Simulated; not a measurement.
**CH2N (quartet): one geometry, many settings at a displaced geometry (v2)**

What do other methods and options give for CH2N (quartet) at this geometry, and how long do they take?

Computed with an electronic-structure code, Gaussian basis. Level: the settings change from run to run.

15 further runs of the same task are left out: 6 that didn't finish, 9 set aside as unsound or not needed.

## Step 1: What is computed

The geometry is a PBE0/def2-TZVP stationary point (not a proven minimum) with its atoms shifted at random (size 0.100 Å).

4 atoms, charge 0, spin multiplicity 4.

Atoms are counted from 1 here; the program's logs count them from 0.

Bond lengths: N1–C2 1.416 Å, N1–H3 1.035 Å, C2–H4 0.998 Å. Angles: C2–N1–H3 108.4°, N1–C2–H4 128.9°.

Coordinates:

```
N     0.0439   -0.1306    0.6554
C     0.0253    0.1111   -0.7401
H    -0.2969    0.7188    1.1386
H    -0.6149   -0.2276   -1.4266
```

## Step 2: NEVPT2(5,4)/def2-SVP

Contents of in.yaml:

```yaml
crystal:
  periodic: [false, false, false]
  atoms:
    - {symbol: N, position_ang: [0.043931, -0.130626, 0.655378]}
    - {symbol: C, position_ang: [0.025290, 0.111110, -0.740124]}
    - {symbol: H, position_ang: [-0.296903, 0.718804, 1.138588]}
    - {symbol: H, position_ang: [-0.614942, -0.227574, -1.426576]}
basis:
  gaussian: {orbitals: def2-SVP}
magnetization: {spin_polarized: false, initial_magnetization: 3}
correlation: {method: sc_nevpt2, electrons: all, active_space: {window: {electrons: 5, orbitals: 4}, states: [{multiplicity: 4, weights: [0.5, 1, 1, 0.5]}]}}
accuracy: high
```

Launch:

```
dft run in.yaml --threads 1 --pin off --events-out ev --progress --plain --max-ram 2393MiB
```

Standard output:

```text
Functional definition: HF
  name "HF"
  cite "Fock, Z. Phys. 61, 126 (1930) doi:10.1007/BF01340294"
  parent pbe
  exchange = exact_x
  correlation = 0
836 factors; integrals over basis functions are off by at most 2.7e-9 eV
mean field evaluation 1: about -2535.3223 eV, gradient 1.4e1 eV
mean field evaluation 2: about -2535.3242 eV, gradient 1.4e1 eV
mean field evaluation 4: about -2536.6412 eV, gradient 1.4e0 eV
mean field evaluation 8: about -2536.6735 eV, gradient 2.1e-1 eV
mean field evaluation 16: about -2535.7876 eV, gradient 7.2e0 eV
mean field -2536.67769320 eV, -93.2211858034 hartree, gradient 3.0e-8 eV, S^2 3.750000; 2 other end points of the search recorded, 0 dependent functions left out
reference -2536.67769320 eV, -93.2211858034 hartree; 9, 6 occupied and 29, 32 virtual orbitals, 836 factors
state -2535.95131943 eV, -93.1944920597 hartree
state -2534.62521226 eV, -93.1457585197 hartree
state -2528.74623763 eV, -92.9297101871 hartree
state -2528.37799001 eV, -92.9161773367 hartree
state -2535.95131943 eV, -93.1944920597 hartree; corrected -2542.94778775 eV, -93.4516075280 hartree
state -2534.62521226 eV, -93.1457585197 hartree; corrected -2541.50343528 eV, -93.3985285537 hartree
state -2528.74623763 eV, -92.9297101871 hartree; corrected -2535.98866000 eV, -93.1958643002 hartree
state -2528.37799001 eV, -92.9161773367 hartree; corrected -2535.52926508 eV, -93.1789818484 hartree
Total energy: -2538.91020723 eV, -93.3032291807 hartree
```

Run time: 0.66 s. Hardware: 1 thread of Arm Neoverse V1, shared host.

From the report: 4 determinants; active occupations (of the averaged states) 1.33, 1.33, 1.17, 1.17.

## Step 3: BCCD on ROHF/6-31++G**

Contents of in.yaml:

```yaml
crystal:
  periodic: [false, false, false]
  atoms:
    - {symbol: N, position_ang: [0.043931, -0.130626, 0.655378]}
    - {symbol: C, position_ang: [0.025290, 0.111110, -0.740124]}
    - {symbol: H, position_ang: [-0.296903, 0.718804, 1.138588]}
    - {symbol: H, position_ang: [-0.614942, -0.227574, -1.426576]}
basis:
  gaussian: {orbitals: "6-31++G**"}
magnetization: {spin_polarized: false, initial_magnetization: 3}
correlation: {method: bccd, electrons: outside_noble_gas}
scf: {lower_state_search: off}
output: {forces: true}
```

The command is unchanged.

Standard output, cut to the lines that bear on the results:

```text
Functional definition: HF
  name "HF"
  cite "Fock, Z. Phys. 61, 126 (1930) doi:10.1007/BF01340294"
  parent pbe
[...]
461 factors; integrals over basis functions are off by at most 1.3e-3 eV
[...]
mean field -2538.90279438 eV, -93.3029567632 hartree, gradient 2.0e-6 eV, S^2 3.750000; 0 other end points of the search recorded, 0 dependent functions left out
2 core orbitals not correlated: weight in the atoms' cores, before any rotation towards them, 1.000 or more for the frozen orbitals, at most 0.000 for the correlated occupied ones
reference -2538.90279438 eV, -93.3029567632 hartree; 7, 4 occupied and 41, 44 virtual orbitals, 461 factors
second order -6.07598478 eV of doubles, -0.13026512 eV of singles
cycle   1  -6.77900454 eV  change   -5.7e-1 eV  update   5.6e-2
[...]
cycle  18  -6.99232223 eV  change   -2.7e-7 eV  update   3.5e-7
[...]
Total energy: -2545.89511660 eV, -93.5599198654 hartree
Atom 0 at     0.043931    -0.130626     0.655378 Å, force    -0.361176    -0.018479     1.453316 eV/Å
Atom 1 at     0.025290     0.111110    -0.740124 Å, force     3.125682     1.871864     0.960174 eV/Å
Atom 2 at    -0.296903     0.718804     1.138588 Å, force     0.070357    -0.302051     0.005884 eV/Å
Atom 3 at    -0.614942    -0.227574    -1.426576 Å, force    -2.834863    -1.551333    -2.419374 eV/Å
Dipole moment:    -0.197572     0.242890    -0.023441 e Å
Checks for a lower state left out: starts, cluster_reference, orbital_swaps, neighbouring_geometries, increment
```

Wall time 5.5 s (1 thread of Arm Neoverse V1, shared host).

From the report: correlation -6.9923 eV; largest double amplitude 0.02.

## Step 4: BCCD(T) on UHF/cc-pVDZ

Contents of in.yaml:

```yaml
crystal:
  periodic: [false, false, false]
  atoms:
    - {symbol: N, position_ang: [0.043931, -0.130626, 0.655378]}
    - {symbol: C, position_ang: [0.025290, 0.111110, -0.740124]}
    - {symbol: H, position_ang: [-0.296903, 0.718804, 1.138588]}
    - {symbol: H, position_ang: [-0.614942, -0.227574, -1.426576]}
basis:
  gaussian: {orbitals: cc-pVDZ}
magnetization: {spin_polarized: true, initial_magnetization: 3}
correlation: {method: bccd_t, electrons: all}
scf: {lower_state_search: full}
output: {forces: true}
```

Launched as before.

Standard output, cut to the lines that bear on the results:

```text
Functional definition: HF
  name "HF"
  cite "Fock, Z. Phys. 61, 126 (1930) doi:10.1007/BF01340294"
  parent pbe
[...]
356 factors; integrals over basis functions are off by at most 9.0e-4 eV
[...]
mean field -2539.10142090 eV, -93.3102561533 hartree, gradient 1.7e-6 eV, S^2 3.764023; 10 other end points of the search recorded, 0 dependent functions left out
determinant -2539.10142090 eV, -93.3102561533 hartree, with singles and doubles -2545.87224054 eV, -93.5590791856 hartree
determinant -2537.46599165 eV, -93.2501552371 hartree, with singles and doubles -2544.33843443 eV, -93.5027128508 hartree
reference -2539.10142090 eV, -93.3102561533 hartree; 9, 6 occupied and 29, 32 virtual orbitals, 356 factors
second order -5.93896388 eV of doubles, -0.00000000 eV of singles
cycle   1  -6.76302944 eV  change    7.8e-3 eV  update   5.1e-3
[...]
cycle  14  -6.76253013 eV  change    8.9e-8 eV  update   3.7e-7
perturbative correction -0.15809292 eV, -0.0058098077 hartree
[...]
Total energy: -2546.02204395 eV, -93.5645843594 hartree
Atom 0 at     0.043931    -0.130626     0.655378 Å, force    -0.174459    -0.516783     1.541538 eV/Å
Atom 1 at     0.025290     0.111110    -0.740124 Å, force     3.646925     2.245174     1.310012 eV/Å
Atom 2 at    -0.296903     0.718804     1.138588 Å, force    -0.094505     0.100197     0.136498 eV/Å
Atom 3 at    -0.614942    -0.227574    -1.426576 Å, force    -3.377961    -1.828588    -2.988049 eV/Å
Dipole moment:    -0.175566     0.206878     0.011248 e Å
```

Wall time 6 s (1 thread of Arm Neoverse V1, shared host).

From the report: ⟨S²⟩ of the determinant 3.764 (pure quartet: 3.75); correlation -6.9206 eV; largest double amplitude 0.02.

## Step 5: MP2 on ROHF/6-31++G**

Contents of in.yaml:

```yaml
crystal:
  periodic: [false, false, false]
  atoms:
    - {symbol: N, position_ang: [0.043931, -0.130626, 0.655378]}
    - {symbol: C, position_ang: [0.025290, 0.111110, -0.740124]}
    - {symbol: H, position_ang: [-0.296903, 0.718804, 1.138588]}
    - {symbol: H, position_ang: [-0.614942, -0.227574, -1.426576]}
basis:
  gaussian: {orbitals: "6-31++G**"}
magnetization: {spin_polarized: false, initial_magnetization: 3}
correlation: {method: mp2, electrons: valence}
```

The command is unchanged.

Standard output:

```text
Functional definition: HF
  name "HF"
  cite "Fock, Z. Phys. 61, 126 (1930) doi:10.1007/BF01340294"
  parent pbe
  exchange = exact_x
  correlation = 0
461 factors; integrals over basis functions are off by at most 1.3e-3 eV
mean field evaluation 1: about -2537.4025 eV, gradient 1.5e1 eV
mean field evaluation 2: about -2537.4037 eV, gradient 1.5e1 eV
mean field evaluation 4: about -2538.8519 eV, gradient 1.6e0 eV
mean field evaluation 8: about -2538.8961 eV, gradient 3.0e-1 eV
mean field evaluation 16: about -2538.7442 eV, gradient 3.0e0 eV
mean field -2538.90279438 eV, -93.3029567632 hartree, gradient 2.0e-6 eV, S^2 3.750000; 2 other end points of the search recorded, 0 dependent functions left out
mean field evaluation 32: about -2539.1043 eV, gradient 1.3e-4 eV
2 core orbitals not correlated: weight in the atoms' cores, before any rotation towards them, 1.000 or more for the frozen orbitals, at most 0.000 for the correlated occupied ones
reference -2538.90279438 eV, -93.3029567632 hartree; 7, 4 occupied and 41, 44 virtual orbitals, 461 factors
second order -6.07598478 eV of doubles, -0.13026512 eV of singles
Total energy: -2545.10904428 eV, -93.5310322402 hartree
```

Run time: 0.48 s. Hardware: 1 thread of Arm Neoverse V1, shared host.

## Step 6: HF/cc-pVDZ

in.yaml: that of step 5 with these lines changed.

```diff
@@ -8,4 +8,7 @@
 basis:
-  gaussian: {orbitals: "6-31++G**"}
+  gaussian: {orbitals: cc-pVDZ, fitting: {mean_field: def2-universal-jkfit}}
 magnetization: {spin_polarized: false, initial_magnetization: 3}
-correlation: {method: mp2, electrons: valence}
+hamiltonian: {xc: hf}
+accuracy: high
+scf: {lower_state_search: off}
+output: {orbitals: {seedname: orbitals}}
```

The command is unchanged.

Standard output:

```text
Functional definition: HF
  name "HF"
  cite "Fock, Z. Phys. 61, 126 (1930) doi:10.1007/BF01340294"
  parent pbe
  exchange = exact_x
  correlation = 0
these checks for a lower state are left out or cut short: stability, starts, cluster_reference, orbital_swaps, neighbouring_geometries, increment
188 factors; integrals over basis functions are off by at most 2.1e-1 eV
mean field evaluation 1: about -2537.5587 eV, gradient 1.3e1 eV
mean field evaluation 2: about -2538.7096 eV, gradient 4.6e0 eV
mean field evaluation 4: about -2538.8870 eV, gradient 8.1e-1 eV
mean field evaluation 8: about -2538.9024 eV, gradient 2.9e-5 eV
mean field -2538.90241263 eV, -93.3029427343 hartree, gradient 1.0e-8 eV, S^2 3.750000; 0 other end points of the search recorded, 0 dependent functions left out
reference -2538.90241263 eV, -93.3029427343 hartree; 9, 6 occupied and 29, 32 virtual orbitals, 188 factors
Total energy: -2538.90241263 eV, -93.3029427343 hartree
Checks for a lower state left out: stability, starts, cluster_reference, orbital_swaps, neighbouring_geometries, increment
```

Run time: 0.09 s. Hardware: 1 thread of Arm Neoverse V1, shared host.

## Step 7: MP2 on ROHF/cc-pVDZ

in.yaml: that of step 6 with these lines changed.

```diff
@@ -8,7 +8,5 @@
 basis:
-  gaussian: {orbitals: cc-pVDZ, fitting: {mean_field: def2-universal-jkfit}}
+  gaussian: {orbitals: cc-pVDZ}
 magnetization: {spin_polarized: false, initial_magnetization: 3}
-hamiltonian: {xc: hf}
-accuracy: high
-scf: {lower_state_search: off}
-output: {orbitals: {seedname: orbitals}}
+correlation: {method: mp2, electrons: valence}
+output: {forces: true}
```

The command is unchanged.

Standard output, cut to the lines that bear on the results:

```text
Functional definition: HF
  name "HF"
  cite "Fock, Z. Phys. 61, 126 (1930) doi:10.1007/BF01340294"
  parent pbe
[...]
356 factors; integrals over basis functions are off by at most 9.0e-4 eV
[...]
mean field -2538.90354631 eV, -93.3029843962 hartree, gradient 3.0e-6 eV, S^2 3.750000; 2 other end points of the search recorded, 0 dependent functions left out
[...]
2 core orbitals not correlated: weight in the atoms' cores, before any rotation towards them, 1.000 or more for the frozen orbitals, at most 0.000 for the correlated occupied ones
reference -2538.90354631 eV, -93.3029843962 hartree; 7, 4 occupied and 29, 32 virtual orbitals, 356 factors
second order -5.90148858 eV of doubles, -0.12912679 eV of singles
[...]
Total energy: -2544.93416167 eV, -93.5246054231 hartree
Atom 0 at     0.043931    -0.130626     0.655378 Å, force    -0.233597    -0.309948     1.354321 eV/Å
Atom 1 at     0.025290     0.111110    -0.740124 Å, force     3.616212     2.150491     1.498043 eV/Å
Atom 2 at    -0.296903     0.718804     1.138588 Å, force    -0.051581    -0.060697     0.038622 eV/Å
Atom 3 at    -0.614942    -0.227574    -1.426576 Å, force    -3.331034    -1.779846    -2.890985 eV/Å
Dipole moment:    -0.178790     0.217594    -0.000039 e Å
```

Wall time 0.42 s (1 thread of Arm Neoverse V1, shared host).

## Step 8: All runs side by side

Where basis and cores are those of an earlier UCCSDT(Q)/cc-pVDZ run (-2545.9450 eV), and the state is the same kind, the miss against it is given.

| level | correlated | functions | energy (eV) | from UCCSDT(Q) (meV) | time |
| --- | --- | --- | --- | --- | --- |
| NEVPT2(5,4)/def2-SVP (mean of several states) | all | 38 | -2538.9102 |  | 0.66 s |
| BCCD on ROHF/6-31++G** | outside noble gas | 50 | -2545.8951 |  | 5.5 s |
| BCCD(T) on UHF/cc-pVDZ | all | 38 | -2546.0220 |  | 6 s |
| MP2 on ROHF/6-31++G** | valence | 50 | -2545.1090 |  | 0.48 s |
| HF/cc-pVDZ |  | 38 | -2538.9024 | 7042.6 | 0.09 s |
| MP2 on ROHF/cc-pVDZ | valence | 38 | -2544.9342 | 1010.8 | 0.42 s |

## Step 9: Outcome

| quantity | value |
| --- | --- |
| runs | 6 |
| quickest | HF/cc-pVDZ, 0.09 s |
| slowest | BCCD(T) on UHF/cc-pVDZ, 6 s |

Total energies in different bases, with other cores or another treatment of relativity can't be set against each other. BCCD(T) on UHF/cc-pVDZ took 67 times as long as HF/cc-pVDZ; the jobs differ in more than the method. Hartree-Fock, CASSCF and CASCI lack dynamic correlation by design.
